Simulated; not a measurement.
**AlSiH (singlet): correlated methods under varied settings at a displaced geometry (v2)**

What do other methods and options give for AlSiH (singlet) at this geometry, and how long do they take?

Method: the settings change from run to run; program: unnamed code, Gaussian basis.

15 further runs of the same task are left out: 3 for a known fault of the program, 6 that didn't finish, 6 set aside as unsound or not needed. Runs told in other sessions of the task aren't counted.

### 1 What is computed

The geometry is a PBE0/def2-TZVP stationary point (not a proven minimum) with its atoms shifted at random (size 0.100 Å).

3 atoms, charge 0, spin multiplicity 1.

Atoms are counted from 1 here; the program's logs count them from 0.

Bond lengths: Si1–Al2 2.640 Å, Si1–H3 1.523 Å. Angles: Al2–Si1–H3 77.8°.

### 2 BCCD on RHF/cc-pVTZ-DK

Input file in.yaml:

```yaml
crystal:
  periodic: [false, false, false]
  atoms:
    - {symbol: Si, position_ang: [0.080919, -0.069607, 1.272070]}
    - {symbol: Al, position_ang: [-0.083955, 0.019133, -1.361637]}
    - {symbol: H, position_ang: [-0.007335, 1.427366, 1.004373]}
basis:
  gaussian: {orbitals: cc-pVTZ-DK, fitting: {mean_field: def2-universal-jkfit}, point_charges: [{charge: 0.50, position_ang: [3.898, -0.185, 0.878]}]}
magnetization: {spin_polarized: false}
hamiltonian: {pseudopotentials: {relativity: none}}
correlation: {method: bccd, electrons: valence, diis_vectors: 1}
```

Run with:

```bash
> dft run in.yaml --threads 1 --pin off --events-out ev --progress --plain --max-ram 2393MiB
```

Standard output, cut to the lines that bear on the results:

```text
Functional definition: HF
  name "HF"
  cite "Fock, Z. Phys. 61, 126 (1930) doi:10.1007/BF01340294"
  parent pbe
[...]
274 factors; integrals over basis functions are off by at most 1.2e0 eV
[...]
mean field -14452.24184584 eV, -531.1100917531 hartree, gradient 1.3e-6 eV, S^2 0.000000; 8 other end points of the search recorded, 0 dependent functions left out; unrestricted orbitals would lower it
[...]
determinant -14452.24184584 eV, -531.1100917531 hartree, with singles and doubles -14457.52332741 eV, -531.3041826212 hartree
determinant -14451.61160401 eV, -531.0869307931 hartree, with singles and doubles -14457.24637173 eV, -531.2940046875 hartree
determinant -14452.24184584 eV, -531.1100917531 hartree, with singles and doubles -14457.39657127 eV, -531.2995244189 hartree
determinant -14451.61160401 eV, -531.0869307931 hartree, with singles and doubles -14457.14268603 eV, -531.2901943085 hartree
10 core orbitals not correlated: weight in the atoms' cores, before any rotation towards them, 1.000 or more for the frozen orbitals, at most 0.000 for the correlated occupied ones
reference -14452.24184584 eV, -531.1100917531 hartree; 4, 4 occupied and 68, 68 virtual orbitals, 274 factors
second order -4.12242248 eV of doubles, -0.00000000 eV of singles
cycle   1  -5.17271565 eV  change   -1.8e-2 eV  update   4.2e-2
[...]
the amplitudes didn't converge, or were refused; trying again from first-order amplitudes
[...]
cycle  90  -5.16863054 eV  change    5.6e-8 eV  update   6.7e-6
WARN: the results are in doubt because the basis set is contracted for relativity, which is off
Total energy: -14457.41047638 eV, -531.3000354220 hartree
In doubt: the basis set is contracted for relativity, which is off
```

Wall time 24 s (1 thread of Intel Xeon at 2.60GHz, shared host).

From the report: correlation -5.1686 eV; largest double amplitude 0.14. The program marks this result as in doubt; its last lines say why.

### 3 CCSDT(Q)/B on RHF/def2-SVP

Input file in.yaml:

```yaml
crystal:
  periodic: [false, false, false]
  atoms:
    - {symbol: Si, position_ang: [0.080919, -0.069607, 1.272070]}
    - {symbol: Al, position_ang: [-0.083955, 0.019133, -1.361637]}
    - {symbol: H, position_ang: [-0.007335, 1.427366, 1.004373]}
basis:
  gaussian: {orbitals: def2-SVP}
magnetization: {spin_polarized: false}
correlation: {method: ccsdt_q_b, electrons: valence, diis_vectors: 2}
output: {forces: true}
```

Launched as before.

Standard output, cut to the lines that bear on the results:

```text
Functional definition: HF
  name "HF"
  cite "Fock, Z. Phys. 61, 126 (1930) doi:10.1007/BF01340294"
  parent pbe
[...]
632 factors; integrals over basis functions are off by at most 2.3e-7 eV
[...]
mean field -14453.31786055 eV, -531.1496345647 hartree, gradient 3.2e-6 eV, S^2 0.000000; 8 other end points of the search recorded, 0 dependent functions left out; unrestricted orbitals would lower it
[...]
determinant -14453.31786055 eV, -531.1496345647 hartree, with singles and doubles -14457.59280532 eV, -531.3067358870 hartree
determinant -14452.13776054 eV, -531.1062666889 hartree, with singles and doubles -14456.97127074 eV, -531.2838949125 hartree
10 core orbitals not correlated: weight in the atoms' cores, before any rotation towards them, 1.000 or more for the frozen orbitals, at most 0.000 for the correlated occupied ones
reference -14453.31786055 eV, -531.1496345647 hartree; 4, 4 occupied and 27, 27 virtual orbitals, 632 factors
second order -3.23173200 eV of doubles, -0.00000000 eV of singles
cycle   1  -3.90388574 eV  change   -6.7e-1 eV  update   9.4e-2
[...]
cycle  67  -4.44848946 eV  change   -1.4e-7 eV  update   4.6e-7
perturbative correction -0.01296911 eV, -0.0004766059 hartree
[...]
Total energy: -14457.77931913 eV, -531.3135901431 hartree
Atom 0 at     0.080919    -0.069607     1.272070 Å, force     0.006379    -0.276334    -0.113120 eV/Å
Atom 1 at    -0.083955     0.019133    -1.361637 Å, force     0.008838    -0.031220     0.120323 eV/Å
Atom 2 at    -0.007335     1.427366     1.004373 Å, force    -0.015217     0.307554    -0.007203 eV/Å
Dipole moment:    -0.008450    -0.032113    -0.163859 e Å
```

Run time: 26 s. Hardware: 1 thread of Intel Xeon at 2.60GHz, shared host; peak memory 0.4 GiB.

From the report: correlation -4.4615 eV; T1 0.018; largest double amplitude 0.22.

### 4 CCSDT/6-31++G**

Input file in.yaml:

```yaml
crystal:
  periodic: [false, false, false]
  atoms:
    - {symbol: Si, position_ang: [0.080919, -0.069607, 1.272070]}
    - {symbol: Al, position_ang: [-0.083955, 0.019133, -1.361637]}
    - {symbol: H, position_ang: [-0.007335, 1.427366, 1.004373]}
basis:
  gaussian: {orbitals: "6-31++G**", point_charges: [{charge: 0.50, position_ang: [4.683, 0.034, -0.030]}]}
magnetization: {spin_polarized: true, initial_magnetization: 0}
hamiltonian: {xc: {name: r2SCAN}}
correlation: {method: ccsdt, electrons: valence}
accuracy: high
scf: {omitted_lower_state_checks: [cluster_reference]}
```

Same command.

Standard output, cut to the lines that bear on the results:

```text
Functional definition: r2SCAN
  name "r2SCAN"
  cite "Furness, Kaplan, Ning, Perdew & Sun, J. Phys. Chem. Lett. 11, 8208 (2020) doi:10.1021/acs.jpclett.0c02405"
  cite "Furness, Kaplan, Ning, Perdew & Sun, J. Phys. Chem. Lett. 11, 9248 (2020) doi:10.1021/acs.jpclett.0c03077"
  parent r2scan
[...]
914 factors; integrals over basis functions are off by at most 4.0e-9 eV
[...]
mean field -14485.51972540 eV, -532.3330312705 hartree, gradient 1.8e-8 eV, S^2 1.031780; 9 other end points of the search recorded, 0 dependent functions left out
10 core orbitals not correlated: weight in the atoms' cores, before any rotation towards them, 1.000 or more for the frozen orbitals, at most 0.000 for the correlated occupied ones
reference -14457.55063376 eV, -531.3051861110 hartree; 4, 4 occupied and 38, 38 virtual orbitals, 914 factors
second order -3.12879307 eV of doubles, -0.15456583 eV of singles
cycle   1  -3.72970712 eV  change   -4.5e-1 eV  update   9.0e-2
[...]
cycle  70  -4.37672225 eV  change  -1.9e-10 eV  update  1.2e-10
WARN: the results are in doubt because among natural orbitals full CI differs from the method by +0.607 eV
Total energy: -14461.92735602 eV, -531.4660276872 hartree
In doubt: among natural orbitals full CI differs from the method by +0.607 eV
Checks for a lower state left out: cluster_reference
```

It took 1.7 min on 1 thread of Intel Xeon at 2.60GHz, shared host; peak memory 0.35 GiB.

From the report: ⟨S²⟩ of the determinant 1.032 (pure singlet: 0.00); correlation -4.3767 eV; T1 0.024; largest double amplitude 0.53. The determinant of CCSDT (⟨S²⟩ 1.03) is far from a pure spin state, so its energy mixes those of several spin states; high orders of coupled cluster remove much of that, low ones don't. The orbitals are Kohn-Sham ones, so correlation energy and T1 don't compare with those on Hartree-Fock orbitals. Mind the lines of doubt at the end of the log.

### 5 The runs in one table

 † marks a result that the program doubts.

| level | correlated | functions | energy (eV) | time |
| --- | --- | --- | --- | --- |
| BCCD on RHF/cc-pVTZ-DK (beside a point charge) † | valence | 82 | -14457.4105 | 24 s |
| CCSDT(Q)/B on RHF/def2-SVP | valence | 41 | -14457.7793 | 26 s |
| CCSDT/6-31++G** (beside a point charge, on r2SCAN orbitals) † | valence | 52 | -14461.9274 | 1.7 min |

### 6 Summary of results

| quantity | value |
| --- | --- |
| runs | 3 |
| quickest | BCCD on RHF/cc-pVTZ-DK (beside a point charge) †, 24 s |
| slowest | CCSDT/6-31++G** (beside a point charge, on r2SCAN orbitals) †, 1.7 min |

**Reading.** Total energies in different bases, with other cores or another treatment of relativity can't be set against each other. CCSDT/6-31++G** (beside a point charge, on r2SCAN orbitals) † took 4 times as long as BCCD on RHF/cc-pVTZ-DK (beside a point charge) †; the jobs differ in more than the method.
